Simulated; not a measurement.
**Si₂P (quartet): wB97M-V, B2PLYP, PBE-QIDH, RPA-PBE over vertical spin and charge gaps and displaced geometries, cc-pVDZ**

How well do these functionals follow the top wave-function level for Si₂P (quartet) over vertical spin and charge gaps and displaced geometries?

Method: cc-pVDZ, all electrons in the functionals, frozen cores in the correlation of double hybrids and RPA; program: unnamed code, Gaussian basis.

Plan: wB97M-V, B2PLYP, PBE-QIDH, RPA-PBE, at charge 0, quartet; charge 0, doublet; charge 0, sextet; charge 1, triplet; charge 1, quintet; displaced geometry v1; displaced geometry v2 (not every functional at every point).

31 further runs of the same task are left out: 2 for a known fault of the program, 16 that didn't finish, 13 set aside as unsound or not needed. Runs told in other sessions of the task aren't counted.

### Step 1. What is computed

The geometry is a PBE0/def2-TZVP stationary point (not a proven minimum).

3 atoms, charge 0, spin multiplicity 4.

Atoms are counted from 1 here; the program's logs count them from 0.

Bond lengths: P1–Si2 2.102 Å, Si2–Si3 2.227 Å. Angles: P1–Si2–Si3 180.0°.

No dispersion term is added; wB97M-V holds VV10 nonlocal correlation.

The geometry shown and the zero of energy belong to the point charge 0, quartet. The yardstick, UCCSD(T), and other wave-function levels (R restricted, U unrestricted, valence and pair active spaces) come from earlier runs.

### Step 2. wB97M-V, charge 0, quartet

File in.yaml:

```yaml
crystal:
  periodic: [false, false, false]
  atoms:
    - {symbol: P, position_ang: [0.000000, 0.000000, -2.143900]}
    - {symbol: Si, position_ang: [0.000000, 0.000000, -0.041700]}
    - {symbol: Si, position_ang: [0.000000, 0.000000, 2.185600]}
basis:
  gaussian: {orbitals: cc-pVDZ}
magnetization: {spin_polarized: true, initial_magnetization: 3}
hamiltonian: {xc: {name: wB97M-V}}
output: {forces: true, orbitals: {seedname: orbitals}}
```

Launch:

```
$ dft run in.yaml --threads 1 --pin off --events-out ev --progress --plain --max-ram 2393MiB
```

The log of the run, cut to the lines that bear on the results:

```text
Functional definition: wB97M-V
  name "wB97M-V"
  cite "Mardirossian & Head-Gordon, J. Chem. Phys. 144, 214110 (2016) doi:10.1063/1.4952647"
  cite "Becke, J. Chem. Phys. 107, 8554 (1997) doi:10.1063/1.475007"
  cite "Vydrov & Van Voorhis, J. Chem. Phys. 133, 244103 (2010) doi:10.1063/1.3521275"
  # Of w^i u^j: cxij and so on, Table III.
[...]
  gx(w, u) = 1 - cx + cx01*u + cx10*w
  gss(w, u) = css00 + css04*u^4 + css10*w + css20*w^2 + css43*w^4*u^3
  gos(w, u) = cos00 + cos10*w + (cos20 + cos21*u)*w^2 + (cos60 + cos61*u)*w^6
[...]
      + integral(e_c_pw_mod_opposite_spin*gos(b97_w_opposite, b97_u_opposite)) + vv10(b, c)
562 factors; integrals over basis functions are off by at most 7.5e-4 eV
177 factors; integrals over basis functions are off by at most 1.7e-5 eV
[...]
mean field -25038.18024165 eV, -920.1361523927 hartree, gradient 1.3e-5 eV, S^2 3.782165; 4 other end points of the search recorded, 0 dependent functions left out
[...]
reference -25038.18027350 eV, -920.1361535631 hartree; 23, 20 occupied and 31, 34 virtual orbitals, 562 factors
Total energy: -25038.18027350 eV, -920.1361535631 hartree
Atom 0 at     0.000000     0.000000    -2.143900 Å, force     0.000000    -0.000000    -0.095415 eV/Å
Atom 1 at     0.000000     0.000000    -0.041700 Å, force    -0.000000     0.000000    -0.065287 eV/Å
Atom 2 at     0.000000     0.000000     2.185600 Å, force    -0.000000     0.000000     0.160702 eV/Å
Dipole moment:    -0.000000    -0.000000     0.105167 e Å
```

Run time: 32 s. Hardware: 1 thread of Arm Neoverse V1, shared host.

From the report: ⟨S²⟩ of the determinant 3.782 (pure quartet: 3.75).

### Step 3. wB97M-V, charge 0, doublet

in.yaml, as its differences from that of step 2:

```diff
@@ -8,3 +8,3 @@
   gaussian: {orbitals: cc-pVDZ}
-magnetization: {spin_polarized: true, initial_magnetization: 3}
+magnetization: {spin_polarized: true, initial_magnetization: 1}
 hamiltonian: {xc: {name: wB97M-V}}
```

Same command.

The log of the run, cut to the lines that bear on the results:

```text
Functional definition: wB97M-V
  name "wB97M-V"
  cite "Mardirossian & Head-Gordon, J. Chem. Phys. 144, 214110 (2016) doi:10.1063/1.4952647"
  cite "Becke, J. Chem. Phys. 107, 8554 (1997) doi:10.1063/1.475007"
  cite "Vydrov & Van Voorhis, J. Chem. Phys. 133, 244103 (2010) doi:10.1063/1.3521275"
  # Of w^i u^j: cxij and so on, Table III.
[...]
  gx(w, u) = 1 - cx + cx01*u + cx10*w
  gss(w, u) = css00 + css04*u^4 + css10*w + css20*w^2 + css43*w^4*u^3
  gos(w, u) = cos00 + cos10*w + (cos20 + cos21*u)*w^2 + (cos60 + cos61*u)*w^6
[...]
      + integral(e_c_pw_mod_opposite_spin*gos(b97_w_opposite, b97_u_opposite)) + vv10(b, c)
562 factors; integrals over basis functions are off by at most 7.5e-4 eV
177 factors; integrals over basis functions are off by at most 1.7e-5 eV
[...]
mean field -25038.71528516 eV, -920.1558148790 hartree, gradient 6.0e-6 eV, S^2 1.189245; 16 other end points of the search recorded, 0 dependent functions left out
[...]
reference -25038.71531709 eV, -920.1558160522 hartree; 22, 21 occupied and 32, 33 virtual orbitals, 562 factors
Total energy: -25038.71531709 eV, -920.1558160522 hartree
Atom 0 at     0.000000     0.000000    -2.143900 Å, force     0.000000    -0.000000     1.772071 eV/Å
Atom 1 at     0.000000     0.000000    -0.041700 Å, force    -0.000000     0.000000    -2.031356 eV/Å
Atom 2 at     0.000000     0.000000     2.185600 Å, force    -0.000000     0.000000     0.259284 eV/Å
Dipole moment:    -0.000000    -0.000000     0.367443 e Å
```

Wall time 48 s (1 thread of Arm Neoverse V1, shared host).

From the report: ⟨S²⟩ of the determinant 1.189 (pure doublet: 0.75).

From charge 0, quartet: -0.535 eV.

### Step 4. wB97M-V, charge 0, sextet

in.yaml, as its differences from that of step 3:

```diff
@@ -8,4 +8,4 @@
   gaussian: {orbitals: cc-pVDZ}
-magnetization: {spin_polarized: true, initial_magnetization: 1}
+magnetization: {spin_polarized: true, initial_magnetization: 5}
 hamiltonian: {xc: {name: wB97M-V}}
-output: {forces: true, orbitals: {seedname: orbitals}}
+output: {orbitals: {seedname: orbitals}}
```

Same command.

The log of the run, cut to the lines that bear on the results:

```text
Functional definition: wB97M-V
  name "wB97M-V"
  cite "Mardirossian & Head-Gordon, J. Chem. Phys. 144, 214110 (2016) doi:10.1063/1.4952647"
  cite "Becke, J. Chem. Phys. 107, 8554 (1997) doi:10.1063/1.475007"
  cite "Vydrov & Van Voorhis, J. Chem. Phys. 133, 244103 (2010) doi:10.1063/1.3521275"
  # Of w^i u^j: cxij and so on, Table III.
[...]
  gx(w, u) = 1 - cx + cx01*u + cx10*w
  gss(w, u) = css00 + css04*u^4 + css10*w + css20*w^2 + css43*w^4*u^3
  gos(w, u) = cos00 + cos10*w + (cos20 + cos21*u)*w^2 + (cos60 + cos61*u)*w^6
[...]
      + integral(e_c_pw_mod_opposite_spin*gos(b97_w_opposite, b97_u_opposite)) + vv10(b, c)
562 factors; integrals over basis functions are off by at most 7.5e-4 eV
177 factors; integrals over basis functions are off by at most 1.7e-5 eV
[...]
mean field -25034.98581539 eV, -920.0187593927 hartree, gradient 5.8e-6 eV, S^2 8.760332; 5 other end points of the search recorded, 0 dependent functions left out
reference -25034.98584668 eV, -920.0187605427 hartree; 24, 19 occupied and 30, 35 virtual orbitals, 562 factors
Total energy: -25034.98584668 eV, -920.0187605427 hartree
```

It took 58 s on 1 thread of Arm Neoverse V1, shared host.

From the report: ⟨S²⟩ of the determinant 8.760 (pure sextet: 8.75).

From charge 0, quartet: +3.194 eV.

### Step 5. wB97M-V, charge 1, triplet

in.yaml, as its differences from that of step 4:

```diff
@@ -8,3 +8,4 @@
   gaussian: {orbitals: cc-pVDZ}
-magnetization: {spin_polarized: true, initial_magnetization: 5}
+total_charge: 1
+magnetization: {spin_polarized: true, initial_magnetization: 2}
 hamiltonian: {xc: {name: wB97M-V}}
```

Launched as before.

The log of the run, cut to the lines that bear on the results:

```text
Functional definition: wB97M-V
  name "wB97M-V"
  cite "Mardirossian & Head-Gordon, J. Chem. Phys. 144, 214110 (2016) doi:10.1063/1.4952647"
  cite "Becke, J. Chem. Phys. 107, 8554 (1997) doi:10.1063/1.475007"
  cite "Vydrov & Van Voorhis, J. Chem. Phys. 133, 244103 (2010) doi:10.1063/1.3521275"
  # Of w^i u^j: cxij and so on, Table III.
[...]
  gx(w, u) = 1 - cx + cx01*u + cx10*w
  gss(w, u) = css00 + css04*u^4 + css10*w + css20*w^2 + css43*w^4*u^3
  gos(w, u) = cos00 + cos10*w + (cos20 + cos21*u)*w^2 + (cos60 + cos61*u)*w^6
[...]
      + integral(e_c_pw_mod_opposite_spin*gos(b97_w_opposite, b97_u_opposite)) + vv10(b, c)
562 factors; integrals over basis functions are off by at most 7.5e-4 eV
177 factors; integrals over basis functions are off by at most 1.7e-5 eV
[...]
mean field -25030.43719150 eV, -919.8516005480 hartree, gradient 1.2e-5 eV, S^2 2.112345; 8 other end points of the search recorded, 0 dependent functions left out
reference -25030.43722523 eV, -919.8516017875 hartree; 22, 20 occupied and 32, 34 virtual orbitals, 562 factors
Total energy: -25030.43722523 eV, -919.8516017875 hartree
```

It took 56 s on 1 thread of Arm Neoverse V1, shared host.

From the report: ⟨S²⟩ of the determinant 2.112 (pure triplet: 2.00).

From charge 0, quartet: +7.743 eV.

### Step 6. wB97M-V, charge 1, quintet

in.yaml, as its differences from that of step 5:

```diff
@@ -9,3 +9,3 @@
 total_charge: 1
-magnetization: {spin_polarized: true, initial_magnetization: 2}
+magnetization: {spin_polarized: true, initial_magnetization: 4}
 hamiltonian: {xc: {name: wB97M-V}}
```

The command is unchanged.

The log of the run, cut to the lines that bear on the results:

```text
Functional definition: wB97M-V
  name "wB97M-V"
  cite "Mardirossian & Head-Gordon, J. Chem. Phys. 144, 214110 (2016) doi:10.1063/1.4952647"
  cite "Becke, J. Chem. Phys. 107, 8554 (1997) doi:10.1063/1.475007"
  cite "Vydrov & Van Voorhis, J. Chem. Phys. 133, 244103 (2010) doi:10.1063/1.3521275"
  # Of w^i u^j: cxij and so on, Table III.
[...]
  gx(w, u) = 1 - cx + cx01*u + cx10*w
  gss(w, u) = css00 + css04*u^4 + css10*w + css20*w^2 + css43*w^4*u^3
  gos(w, u) = cos00 + cos10*w + (cos20 + cos21*u)*w^2 + (cos60 + cos61*u)*w^6
[...]
      + integral(e_c_pw_mod_opposite_spin*gos(b97_w_opposite, b97_u_opposite)) + vv10(b, c)
562 factors; integrals over basis functions are off by at most 7.5e-4 eV
177 factors; integrals over basis functions are off by at most 1.7e-5 eV
[...]
mean field -25029.79131713 eV, -919.8278651026 hartree, gradient 1.9e-5 eV, S^2 6.007697; 2 other end points of the search recorded, 0 dependent functions left out
reference -25029.79135030 eV, -919.8278663218 hartree; 23, 19 occupied and 31, 35 virtual orbitals, 562 factors
Total energy: -25029.79135030 eV, -919.8278663218 hartree
```

It took 29 s on 1 thread of Arm Neoverse V1, shared host.

From the report: ⟨S²⟩ of the determinant 6.008 (pure quintet: 6.00).

From charge 0, quartet: +8.389 eV.

### Step 7. B2PLYP, charge 0, quartet

File in.yaml:

```yaml
crystal:
  periodic: [false, false, false]
  atoms:
    - {symbol: P, position_ang: [0.000000, 0.000000, -2.143900]}
    - {symbol: Si, position_ang: [0.000000, 0.000000, -0.041700]}
    - {symbol: Si, position_ang: [0.000000, 0.000000, 2.185600]}
basis:
  gaussian: {orbitals: cc-pVDZ}
magnetization: {spin_polarized: true, initial_magnetization: 3}
hamiltonian: {xc: {name: B2PLYP}}
correlation: {electrons: outside_noble_gas}
```

Launched as before.

The log of the run, cut to the lines that bear on the results:

```text
Functional definition: B2PLYP
  name "B2PLYP"
  cite "Grimme, J. Chem. Phys. 124, 034108 (2006) doi:10.1063/1.2148954"
  cite "Becke, Phys. Rev. A 38, 3098 (1988) doi:10.1103/PhysRevA.38.3098"
  cite "Lee, Yang & Parr, Phys. Rev. B 37, 785 (1988) doi:10.1103/PhysRevB.37.785"
[...]
562 factors; integrals over basis functions are off by at most 7.5e-4 eV
[...]
mean field -25027.17425140 eV, -919.7316897111 hartree, gradient 7.7e-6 eV, S^2 3.829996; 4 other end points of the search recorded, 0 dependent functions left out
15 core orbitals not correlated: weight in the atoms' cores, before any rotation towards them, 1.000 or more for the frozen orbitals, at most 0.000 for the correlated occupied ones
reference -25027.17438475 eV, -919.7316946113 hartree; 8, 5 occupied and 31, 34 virtual orbitals, 562 factors
second order -8.21810219 eV of doubles, -0.00000000 eV of singles
Total energy: -25029.39327234 eV, -919.8132372263 hartree
```

Run time: 4.6 s. Hardware: 1 thread of Arm Neoverse V1, shared host.

From the report: ⟨S²⟩ of the determinant 3.830 (pure quartet: 3.75).

### Step 8. B2PLYP, charge 0, doublet

in.yaml, as its differences from that of step 7:

```diff
@@ -8,3 +8,3 @@
   gaussian: {orbitals: cc-pVDZ}
-magnetization: {spin_polarized: true, initial_magnetization: 3}
+magnetization: {spin_polarized: true, initial_magnetization: 1}
 hamiltonian: {xc: {name: B2PLYP}}
```

The command is unchanged.

The log of the run, cut to the lines that bear on the results:

```text
Functional definition: B2PLYP
  name "B2PLYP"
  cite "Grimme, J. Chem. Phys. 124, 034108 (2006) doi:10.1063/1.2148954"
  cite "Becke, Phys. Rev. A 38, 3098 (1988) doi:10.1103/PhysRevA.38.3098"
  cite "Lee, Yang & Parr, Phys. Rev. B 37, 785 (1988) doi:10.1103/PhysRevB.37.785"
[...]
562 factors; integrals over basis functions are off by at most 7.5e-4 eV
[...]
mean field -25027.61544950 eV, -919.7479034419 hartree, gradient 5.3e-6 eV, S^2 1.447380; 14 other end points of the search recorded, 0 dependent functions left out
15 core orbitals not correlated: weight in the atoms' cores, before any rotation towards them, 1.000 or more for the frozen orbitals, at most 0.000 for the correlated occupied ones
reference -25027.61557998 eV, -919.7479082370 hartree; 7, 6 occupied and 32, 33 virtual orbitals, 562 factors
second order -8.77496620 eV of doubles, -0.00000000 eV of singles
Total energy: -25029.98482085 eV, -919.8349762332 hartree
```

Wall time 20 s (1 thread of Arm Neoverse V1, shared host).

From the report: ⟨S²⟩ of the determinant 1.447 (pure doublet: 0.75). The determinant of B2PLYP (⟨S²⟩ 1.45) is far from a pure spin state, so its energy mixes those of several spin states; that is harmless only where they are near-degenerate.

From charge 0, quartet: -0.592 eV.

### Step 9. B2PLYP, charge 0, sextet

in.yaml, as its differences from that of step 8:

```diff
@@ -8,3 +8,3 @@
   gaussian: {orbitals: cc-pVDZ}
-magnetization: {spin_polarized: true, initial_magnetization: 1}
+magnetization: {spin_polarized: true, initial_magnetization: 5}
 hamiltonian: {xc: {name: B2PLYP}}
```

The command is unchanged.

The log of the run, cut to the lines that bear on the results:

```text
Functional definition: B2PLYP
  name "B2PLYP"
  cite "Grimme, J. Chem. Phys. 124, 034108 (2006) doi:10.1063/1.2148954"
  cite "Becke, Phys. Rev. A 38, 3098 (1988) doi:10.1103/PhysRevA.38.3098"
  cite "Lee, Yang & Parr, Phys. Rev. B 37, 785 (1988) doi:10.1103/PhysRevB.37.785"
[...]
562 factors; integrals over basis functions are off by at most 7.5e-4 eV
[...]
mean field -25024.40046830 eV, -919.6297550622 hartree, gradient 7.4e-7 eV, S^2 8.793453; 9 other end points of the search recorded, 0 dependent functions left out
15 core orbitals not correlated: weight in the atoms' cores, before any rotation towards them, 1.000 or more for the frozen orbitals, at most 0.000 for the correlated occupied ones
reference -25024.40059957 eV, -919.6297598863 hartree; 9, 4 occupied and 30, 35 virtual orbitals, 562 factors
second order -6.77390653 eV of doubles, -0.00000000 eV of singles
Total energy: -25026.22955434 eV, -919.6969727342 hartree
```

Wall time 13 s (1 thread of Arm Neoverse V1, shared host).

From the report: ⟨S²⟩ of the determinant 8.793 (pure sextet: 8.75).

From charge 0, quartet: +3.164 eV.

### Step 10. B2PLYP, charge 1, triplet

in.yaml, as its differences from that of step 9:

```diff
@@ -8,3 +8,4 @@
   gaussian: {orbitals: cc-pVDZ}
-magnetization: {spin_polarized: true, initial_magnetization: 5}
+total_charge: 1
+magnetization: {spin_polarized: true, initial_magnetization: 2}
 hamiltonian: {xc: {name: B2PLYP}}
```

Same command.

The log of the run, cut to the lines that bear on the results:

```text
Functional definition: B2PLYP
  name "B2PLYP"
  cite "Grimme, J. Chem. Phys. 124, 034108 (2006) doi:10.1063/1.2148954"
  cite "Becke, Phys. Rev. A 38, 3098 (1988) doi:10.1103/PhysRevA.38.3098"
  cite "Lee, Yang & Parr, Phys. Rev. B 37, 785 (1988) doi:10.1103/PhysRevB.37.785"
[...]
562 factors; integrals over basis functions are off by at most 7.5e-4 eV
[...]
mean field -25019.63740448 eV, -919.4547156951 hartree, gradient 4.5e-6 eV, S^2 2.450566; 13 other end points of the search recorded, 0 dependent functions left out
15 core orbitals not correlated: weight in the atoms' cores, before any rotation towards them, 1.000 or more for the frozen orbitals, at most 0.000 for the correlated occupied ones
reference -25019.63753784 eV, -919.4547205961 hartree; 7, 5 occupied and 32, 34 virtual orbitals, 562 factors
second order -7.52607701 eV of doubles, -0.00000000 eV of singles
Total energy: -25021.66957863 eV, -919.5293967179 hartree
```

Run time: 21 s. Hardware: 1 thread of Arm Neoverse V1, shared host.

From the report: ⟨S²⟩ of the determinant 2.451 (pure triplet: 2.00).

From charge 0, quartet: +7.724 eV.

### Step 11. B2PLYP, charge 1, quintet

in.yaml, as its differences from that of step 10:

```diff
@@ -9,3 +9,3 @@
 total_charge: 1
-magnetization: {spin_polarized: true, initial_magnetization: 2}
+magnetization: {spin_polarized: true, initial_magnetization: 4}
 hamiltonian: {xc: {name: B2PLYP}}
```

Launched as before.

The log of the run, cut to the lines that bear on the results:

```text
Functional definition: B2PLYP
  name "B2PLYP"
  cite "Grimme, J. Chem. Phys. 124, 034108 (2006) doi:10.1063/1.2148954"
  cite "Becke, Phys. Rev. A 38, 3098 (1988) doi:10.1103/PhysRevA.38.3098"
  cite "Lee, Yang & Parr, Phys. Rev. B 37, 785 (1988) doi:10.1103/PhysRevB.37.785"
[...]
562 factors; integrals over basis functions are off by at most 7.5e-4 eV
[...]
mean field -25019.12344742 eV, -919.4358281217 hartree, gradient 1.8e-6 eV, S^2 6.026424; 4 other end points of the search recorded, 0 dependent functions left out
15 core orbitals not correlated: weight in the atoms' cores, before any rotation towards them, 1.000 or more for the frozen orbitals, at most 0.000 for the correlated occupied ones
reference -25019.12358444 eV, -919.4358331571 hartree; 8, 4 occupied and 31, 35 virtual orbitals, 562 factors
second order -6.90763429 eV of doubles, -0.00000000 eV of singles
Total energy: -25020.98864570 eV, -919.5043728942 hartree
```

Wall time 8 s (1 thread of Arm Neoverse V1, shared host).

From the report: ⟨S²⟩ of the determinant 6.026 (pure quintet: 6.00).

From charge 0, quartet: +8.405 eV.

### Step 12. B2PLYP, displaced geometry v1

File in.yaml:

```yaml
crystal:
  periodic: [false, false, false]
  atoms:
    - {symbol: P, position_ang: [-0.015433, -0.009008, -2.122260]}
    - {symbol: Si, position_ang: [-0.016266, -0.025151, -0.031213]}
    - {symbol: Si, position_ang: [0.031698, 0.034159, 2.153473]}
basis:
  gaussian: {orbitals: cc-pVDZ}
magnetization: {spin_polarized: true, initial_magnetization: 3}
hamiltonian: {xc: {name: B2PLYP}}
correlation: {electrons: outside_noble_gas}
```

The command is unchanged.

The log of the run, cut to the lines that bear on the results:

```text
Functional definition: B2PLYP
  name "B2PLYP"
  cite "Grimme, J. Chem. Phys. 124, 034108 (2006) doi:10.1063/1.2148954"
  cite "Becke, Phys. Rev. A 38, 3098 (1988) doi:10.1103/PhysRevA.38.3098"
  cite "Lee, Yang & Parr, Phys. Rev. B 37, 785 (1988) doi:10.1103/PhysRevB.37.785"
[...]
562 factors; integrals over basis functions are off by at most 7.7e-4 eV
[...]
mean field -25027.14920189 eV, -919.7307691584 hartree, gradient 1.1e-11 eV, S^2 3.826839; 5 other end points of the search recorded, 0 dependent functions left out
15 core orbitals not correlated: weight in the atoms' cores, before any rotation towards them, 1.000 or more for the frozen orbitals, at most 0.000 for the correlated occupied ones
reference -25027.14933531 eV, -919.7307740616 hartree; 8, 5 occupied and 31, 34 virtual orbitals, 562 factors
second order -8.17602417 eV of doubles, -0.00000000 eV of singles
Total energy: -25029.35686184 eV, -919.8118991652 hartree
```

It took 75 s on 1 thread of Arm Neoverse V1, shared host.

From the report: ⟨S²⟩ of the determinant 3.827 (pure quartet: 3.75).

From charge 0, quartet: +0.036 eV.

### Step 13. B2PLYP, displaced geometry v2

File in.yaml:

```yaml
crystal:
  periodic: [false, false, false]
  atoms:
    - {symbol: P, position_ang: [0.084376, 0.005225, -2.148902]}
    - {symbol: Si, position_ang: [-0.080498, 0.013599, -0.035109]}
    - {symbol: Si, position_ang: [-0.003878, -0.018825, 2.184011]}
basis:
  gaussian: {orbitals: cc-pVDZ}
magnetization: {spin_polarized: true, initial_magnetization: 3}
hamiltonian: {xc: {name: B2PLYP}}
correlation: {electrons: outside_noble_gas}
```

Same command.

The log of the run, cut to the lines that bear on the results:

```text
Functional definition: B2PLYP
  name "B2PLYP"
  cite "Grimme, J. Chem. Phys. 124, 034108 (2006) doi:10.1063/1.2148954"
  cite "Becke, Phys. Rev. A 38, 3098 (1988) doi:10.1103/PhysRevA.38.3098"
  cite "Lee, Yang & Parr, Phys. Rev. B 37, 785 (1988) doi:10.1103/PhysRevB.37.785"
[...]
562 factors; integrals over basis functions are off by at most 7.6e-4 eV
[...]
mean field -25027.17312961 eV, -919.7316484860 hartree, gradient 1.2e-10 eV, S^2 3.838092; 5 other end points of the search recorded, 0 dependent functions left out
15 core orbitals not correlated: weight in the atoms' cores, before any rotation towards them, 1.000 or more for the frozen orbitals, at most 0.000 for the correlated occupied ones
reference -25027.17326452 eV, -919.7316534440 hartree; 8, 5 occupied and 31, 34 virtual orbitals, 562 factors
second order -8.22222576 eV of doubles, -0.00000000 eV of singles
Total energy: -25029.39326548 eV, -919.8132369743 hartree
```

Wall time 48 s (1 thread of Arm Neoverse V1, shared host).

From the report: ⟨S²⟩ of the determinant 3.838 (pure quartet: 3.75).

From charge 0, quartet: 0.000 eV.

(Part 1 of 2 ends here.)
